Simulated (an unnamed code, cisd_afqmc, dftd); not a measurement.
Species: AlCl$_{3}$, charge 0, singlet. AlCl3 (SMILES [Cl][Al]([Cl])[Cl]).
B3LYP-D3(BJ)/def2-TZVP minimum from the unnamed code:
```
Al
Cl 1 2.0764
Cl 1 2.0764 2 120.00
Cl 1 2.0764 2 120.00 3 -180.00
```
Charge 0, spin multiplicity 1.

Wanted: enthalpy of formation at 298 K (by atomisation, with harmonic B3LYP-D3(BJ) thermal terms and the atoms' measured values of the G2/97 table; no spin-orbit terms), in kJ/mol. Radicals and triplets start from unrestricted determinants; spin-orbit coupling is neglected. Cores are frozen in correlated methods. Rows without X2C or -DK are non-relativistic. AFQMC is phaseless with a CISD trial state; ± is one standard error, without the phaseless bias. Outlying blocks are dropped, and bars are widened where a walk drifts. Over all cases where full CI ran beside it in this data, AFQMC minus full CI had a median of +0.1 mEh and passed +0.4 mEh in a tenth of the cases. CBS(X,Y): correlation extrapolated as X^-3, Hartree-Fock from the larger set (Q,5: extrapolated as (X+1)exp(-9√X)). A bracket is a step between two methods taken in the basis named. Functionals run without relativity, which enters their misses. Double hybrids freeze cores in their MP2 part. '+ core + X2C': CCSD(T) terms for core correlation (cc-pwCVTZ, 1s frozen past Ne) and scalar relativity (cc-pVTZ-DK). For partners of very few electrons the exact lower level stands in for a higher one.

Measured: -139.7 kcal/mol, -584.5 kJ/mol (G2/97 table in ASE (Curtiss et al.)); atomic spin-orbit terms, which the calculations lack, would raise the computed values.

```json
[
 {"level": "HF/cc-pV(5+d)Z", "program": "unnamed code", "enthalpy of formation at 298 K (kJ/mol)": "-325.5", "error against that value": "259.0"},
 {"level": "B3LYP-D3(BJ)/def2-TZVPD", "program": "unnamed code + dftd3", "enthalpy of formation at 298 K (kJ/mol)": "-558.1", "error against that value": "26.4"},
 {"level": "B2GP-PLYP-D3(BJ)/def2-TZVPD", "program": "unnamed code + dftd3", "enthalpy of formation at 298 K (kJ/mol)": "-589.4", "error against that value": "-4.9"},
 {"level": "MP2/CBS(cc-pV(Q+d)Z,cc-pV(5+d)Z)", "program": "unnamed code", "enthalpy of formation at 298 K (kJ/mol)": "-684.9", "error against that value": "-100.4"},
 {"level": "CCSD(T)/cc-pV(D+d)Z", "program": "unnamed code", "enthalpy of formation at 298 K (kJ/mol)": "-468.3", "error against that value": "116.2"},
 {"level": "CCSD(T)/CBS(cc-pV(T+d)Z,cc-pV(Q+d)Z)", "program": "unnamed code", "enthalpy of formation at 298 K (kJ/mol)": "-616.2", "error against that value": "-31.7"},
 {"level": "CCSD(T)/CBS(cc-pV(T+d)Z,cc-pV(Q+d)Z) + core + X2C", "program": "unnamed code", "enthalpy of formation at 298 K (kJ/mol)": "-608.9", "error against that value": "-24.4"},
 {"level": "AFQMC/CISD/cc-pV(T+d)Z", "program": "cisd_afqmc", "enthalpy of formation at 298 K (kJ/mol)": "-555.3 ± 1.5", "error against that value": "29.2"},
 {"level": "AFQMC/CISD/cc-pV(Q+d)Z", "program": "cisd_afqmc", "enthalpy of formation at 298 K (kJ/mol)": "-594.2 ± 1.9", "error against that value": "-9.7"},
 {"level": "CCSD(T)/CBS(cc-pV(Q+d)Z,cc-pV(5+d)Z) + [CCSDT(Q) - CCSD(T)]/cc-pV(D+d)Z + core + X2C", "program": "unnamed code", "enthalpy of formation at 298 K (kJ/mol)": "-610.7", "error against that value": "-26.2"}
]
```

The highest level lies far from the tabulated value, which was not checked at its source: another state or conformer, missing terms or a fault of the table are possible.
